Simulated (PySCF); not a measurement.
# SiH3O (SMILES O[SiH2]): UB3LYP/STO-3G

What is the energy change on altering one bond length of SiH3O at UB3LYP/STO-3G? 

The calculation is run with PySCF 2.14.0.

10 further runs of the same task are left out: 10 set aside as unsound or not needed.

## (1) The structure to begin with

SiH3O: 5 atoms, total charge 0, spin state doublet. As SMILES, `O[SiH2]`. The coordinates come from a GFN2-xTB relaxation. This is one conformer, not always the lowest.

Bond lengths: O1–Si2 1.639 Å, O1–H3 0.952 Å, Si2–H4 1.458 Å, Si2–H5 1.448 Å. Angles: O1–Si2–H4 110.9°, O1–Si2–H5 101.7°, Si2–O1–H3 122.7°, H4–Si2–H5 117.6°.

## (2) A single-point energy at UB3LYP/STO-3G

File input.py:

```python
from pyscf import gto, dft

mol = gto.Mole()
mol.atom = [
    ('O', (0.557310, -0.433760, 0.798460)),
    ('Si', (0.001930, 0.341950, -0.533940)),
    ('H', (0.725690, -1.370660, 0.814800)),
    ('H', (-1.244820, -0.253580, -1.000760)),
    ('H', (-0.040110, 1.716040, -0.078560)),
]
mol.max_memory = 1860
mol.spin = 1
mol.basis = 'sto-3g'
mol.charge = 0
mol.verbose = 4
mol.build()

mf = dft.UKS(mol)
mf.xc = 'b3lyp'
mf.grids.level = 5
mf.conv_tol = 1e-10
mf.kernel()
if not mf.converged:
    mf = mf.newton().run(mf.mo_coeff, mf.mo_occ)

etot = mf.e_tot
print('Final energy', etot)
```

The run is started by

```sh
$ OMP_NUM_THREADS=1 python input.py
```

What it wrote:

```text
PySCF version 2.14.0

[INPUT] num. atoms = 5
[INPUT] num. electrons = 25
[INPUT] charge = 0
[INPUT] spin (= nelec alpha-beta = 2S) = 1
[INPUT] symmetry False subgroup None
[INPUT] Mole.unit = angstrom
[INPUT] Symbol           X                Y                Z      unit          X                Y                Z       unit  Magmom
[INPUT]  1 O      0.557310000000  -0.433760000000   0.798460000000 AA    1.053163266481  -0.819687603791   1.508870721420 Bohr   0.0
[INPUT]  2 Si     0.001930000000   0.341950000000  -0.533940000000 AA    0.003647171420   0.646191848295  -1.009000366950 Bohr   0.0
[INPUT]  3 H      0.725690000000  -1.370660000000   0.814800000000 AA    1.371355351336  -2.590172009896   1.539748846296 Bohr   0.0
[INPUT]  4 H     -1.244820000000  -0.253580000000  -1.000760000000 AA   -2.352368874381  -0.479196750667  -1.891162316420 Bohr   0.0
[INPUT]  5 H     -0.040110000000   1.716040000000  -0.078560000000 AA   -0.075796914856   3.242845618799  -0.148456884346 Bohr   0.0

nuclear repulsion = 58.0136675160382
number of shells = 11
number of NR pGTOs = 51
number of NR cGTOs = 17
basis = sto-3g
ecp = {}

******** <class 'pyscf.dft.uks.UKS'> ********
method = UKS
initial guess = minao
damping factor = 0
level_shift factor = 0
DIIS = <class 'pyscf.scf.diis.CDIIS'>
diis_start_cycle = 1
diis_space = 8
diis_damp = 0
SCF conv_tol = 1e-10
SCF conv_tol_grad = None
SCF max_cycles = 50
direct_scf = True
direct_scf_tol = 1e-13
number electrons alpha = 13  beta = 12
XC library pyscf.dft.libxc version 7.0.0
    S. Lehtola, C. Steigemann, M. J.T. Oliveira, and M. A.L. Marques.,  SoftwareX 7, 1–5 (2018)
XC functionals = b3lyp
    P. J. Stephens, F. J. Devlin, C. F. Chabalowski, and M. J. Frisch.,  J. Phys. Chem. 98, 11623 (1994)
radial grids:
    Treutler-Ahlrichs [JCP 102, 346 (1995); DOI:10.1063/1.469408] (M4) radial grids

becke partition: Becke, JCP 88, 2547 (1988); DOI:10.1063/1.454033
pruning grids: <function nwchem_prune>
grids dens level: 5
symmetrized grids: False
atomic radii adjust function: <function treutler_atomic_radii_adjust>
small_rho_cutoff = 0
Set gradient conv threshold to 1e-05
tot grids = 157152
init E= -361.981069953339
[... the frontier-level lines of each cycle are left out ...]


cycle= 1 E= -361.922838362538  delta_E= 0.0582  |g|= 0.371  |ddm|= 1.88
cycle= 2 E= -361.670309922206  delta_E= 0.253  |g|= 0.742  |ddm|= 1.53
cycle= 3 E= -362.027182113408  delta_E= -0.357  |g|= 0.0202  |ddm|= 1.08
cycle= 4 E= -362.027702067127  delta_E= -0.00052  |g|= 0.00486  |ddm|= 0.0622
cycle= 5 E= -362.027732537873  delta_E= -3.05e-05  |g|= 0.000808  |ddm|= 0.0133
cycle= 6 E= -362.027734016685  delta_E= -1.48e-06  |g|= 0.000292  |ddm|= 0.00358
cycle= 7 E= -362.027734168052  delta_E= -1.51e-07  |g|= 5.2e-05  |ddm|= 0.0012
cycle= 8 E= -362.027734172485  delta_E= -4.43e-09  |g|= 1.23e-05  |ddm|= 0.000184
cycle= 9 E= -362.027734172735  delta_E= -2.5e-10  |g|= 2.69e-06  |ddm|= 4.45e-05
cycle= 10 E= -362.027734172747  delta_E= -1.27e-11  |g|= 6.65e-07  |ddm|= 1.04e-05
Extra cycle  E= -362.027734172748  delta_E= -3.41e-13  |g|= 4.01e-07  |ddm|= 2.48e-06
converged SCF energy = -362.027734172748  <S^2> = 0.75056315  2S+1 = 2.0005631
Final energy -362.0277341727476
```

It took 3.6 s on 1 thread of Arm Neoverse V2, shared host; peak memory 0.2 GiB.

## (3) The distorted shape

File calc.py:

```python
from pyscf import gto, dft

system = gto.M(
    atom=[
    ('O', (0.632981, -2.907085, -0.021212)),
    ('Si', (0.077601, -2.131375, -1.353612)),
    ('H', (0.801361, -3.843985, -0.004872)),
    ('H', (-1.169149, -2.726905, -1.820432)),
    ('H', (-0.040110, 1.716040, -0.078560)),
],
    basis='sto-3g',
    charge=0,
    spin=1,
    max_memory=1860,
    verbose=4,
)

mf = dft.UKS(system)
mf.xc = 'b3lyp'
mf.conv_tol = 1e-10
mf.grids.level = 5
mf.kernel()
if not mf.converged:
    mf = mf.newton().run(mf.mo_coeff, mf.mo_occ)

energy = mf.e_tot
print('E(%s) = %.9f' % ('B3LYP', energy))
```

The run is started by

```sh
$ OMP_NUM_THREADS=1 python calc.py
```

What it wrote:

```text
PySCF version 2.14.0

[INPUT] num. atoms = 5
[INPUT] num. electrons = 25
[INPUT] charge = 0
[INPUT] spin (= nelec alpha-beta = 2S) = 1
[INPUT] symmetry False subgroup None
[INPUT] Mole.unit = angstrom
[INPUT] Symbol           X                Y                Z      unit          X                Y                Z       unit  Magmom
[INPUT]  1 O      0.632981000000  -2.907085000000  -0.021212000000 AA    1.196160732053  -5.493594470831  -0.040084870554 Bohr   0.0
[INPUT]  2 Si     0.077601000000  -2.131375000000  -1.353612000000 AA    0.146644636992  -4.027715018745  -2.557955958925 Bohr   0.0
[INPUT]  3 H      0.801361000000  -3.843985000000  -0.004872000000 AA    1.514352816908  -7.264078876936  -0.009206745679 Bohr   0.0
[INPUT]  4 H     -1.169149000000  -2.726905000000  -1.820432000000 AA   -2.209371408809  -5.153103617707  -3.440117908394 Bohr   0.0
[INPUT]  5 H     -0.040110000000   1.716040000000  -0.078560000000 AA   -0.075796914856   3.242845618799  -0.148456884346 Bohr   0.0

nuclear repulsion = 53.6942775490273
number of shells = 11
number of NR pGTOs = 51
number of NR cGTOs = 17
basis = sto-3g
ecp = {}

******** <class 'pyscf.dft.uks.UKS'> ********
method = UKS
initial guess = minao
damping factor = 0
level_shift factor = 0
DIIS = <class 'pyscf.scf.diis.CDIIS'>
diis_start_cycle = 1
diis_space = 8
diis_damp = 0
SCF conv_tol = 1e-10
SCF conv_tol_grad = None
SCF max_cycles = 50
direct_scf = True
direct_scf_tol = 1e-13
number electrons alpha = 13  beta = 12
XC library pyscf.dft.libxc version 7.0.0
    S. Lehtola, C. Steigemann, M. J.T. Oliveira, and M. A.L. Marques.,  SoftwareX 7, 1–5 (2018)
XC functionals = b3lyp
    P. J. Stephens, F. J. Devlin, C. F. Chabalowski, and M. J. Frisch.,  J. Phys. Chem. 98, 11623 (1994)
radial grids:
    Treutler-Ahlrichs [JCP 102, 346 (1995); DOI:10.1063/1.469408] (M4) radial grids

becke partition: Becke, JCP 88, 2547 (1988); DOI:10.1063/1.454033
pruning grids: <function nwchem_prune>
grids dens level: 5
symmetrized grids: False
atomic radii adjust function: <function treutler_atomic_radii_adjust>
small_rho_cutoff = 0
Set gradient conv threshold to 1e-05
tot grids = 157152
init E= -361.761072495536
[... the frontier-level lines of each cycle are left out ...]


cycle= 1 E= -361.764074601221  delta_E= -0.003  |g|= 0.383  |ddm|= 1.88
cycle= 2 E= -361.094842260597  delta_E= 0.669  |g|= 1.13  |ddm|= 1.84
cycle= 3 E= -361.881028293619  delta_E= -0.786  |g|= 0.0256  |ddm|=  1.4
cycle= 4 E= -361.881910239073  delta_E= -0.000882  |g|= 0.0105  |ddm|=  0.1
cycle= 5 E= -361.882032580551  delta_E= -0.000122  |g|= 0.00111  |ddm|= 0.029
cycle= 6 E= -361.882035991762  delta_E= -3.41e-06  |g|= 0.000374  |ddm|= 0.00683
cycle= 7 E= -361.882036284222  delta_E= -2.92e-07  |g|= 7.26e-05  |ddm|= 0.00183
cycle= 8 E= -361.882036290942  delta_E= -6.72e-09  |g|= 1.05e-05  |ddm|= 0.000228
cycle= 9 E= -361.882036291975  delta_E= -1.03e-09  |g|= 7.81e-06  |ddm|= 0.00012
cycle= 10 E= -361.88203629281  delta_E= -8.35e-10  |g|= 5.45e-06  |ddm|= 0.00013
cycle= 11 E= -361.882036293511  delta_E= -7.01e-10  |g|= 2.69e-06  |ddm|= 0.000181
cycle= 12 E= -361.882036293701  delta_E= -1.9e-10  |g|= 3.11e-07  |ddm|= 0.000141
cycle= 13 E= -361.882036293702  delta_E= -1.14e-12  |g|= 7.22e-08  |ddm|= 9.71e-06
Extra cycle  E= -361.882036293703  delta_E= -7.39e-13  |g|= 3.37e-08  |ddm|= 3.16e-07
converged SCF energy = -361.882036293703  <S^2> = 0.75002526  2S+1 = 2.0000253
E(B3LYP) = -361.882036294
```

It took 4.5 s on 1 thread of Arm Neoverse V2, shared host; peak memory 0.2 GiB.

## (4) Outcome

Level: UB3LYP/STO-3G.

| quantity | value |
| --- | --- |
| first shape: total energy | -362.02773 Eh |
| first shape: dipole moment | 1.35 D |
| first shape: HOMO energy (highest over α and β) | -1.64 eV |
| first shape: LUMO energy (lowest over α and β) | 1.80 eV |
| first shape: ⟨S²⟩ | 0.751 |
| distorted shape: total energy | -361.88204 Eh |
| distorted shape: dipole moment | 1.73 D |
| distorted shape: HOMO energy (highest over α and β) | -2.06 eV |
| distorted shape: LUMO energy (lowest over α and β) | 2.14 eV |
| distorted shape: ⟨S²⟩ | 0.750 |
| energy change with the Si2–H5 bond stretched from 1.448 to 4.055 Å | 3.965 eV |

In words: With the Si2–H5 bond stretched from 1.448 to 4.055 Å the energy rises by 3.96 eV (91 kcal/mol). The first shape isn't relaxed at this level, so the change isn't measured from a minimum. The minimal basis adds a large error of its own. Mulliken charges (first shape) run from -0.42 on O1 to +0.51 on Si2. Mulliken charges (distorted shape) run from -0.42 on O1 to +0.44 on Si2; they depend strongly on the basis.
